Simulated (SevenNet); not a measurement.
Rock-salt MgSe

Computed with the machine-learned potential SevenNet-0 (trained on PBE and PBE+U data).

Cell: relaxed at this level.

lattice constant a: 5.513 Å
volume per atom: 20.94 Å³/atom

Measured, for comparison: lattice constant a 5.46 Å, equilibrium volume per atom 20.35 Å³/atom (room temperature, not corrected to a static lattice; as tabulated in Lucero et al. (2012), arXiv:1111.4515). Computed (rounded) less measured: lattice constant a +1.0 %, equilibrium volume per atom +2.9 %.

A machine-learned potential is trained on density-functional data: it inherits that level's misses and adds fitting errors of its own.
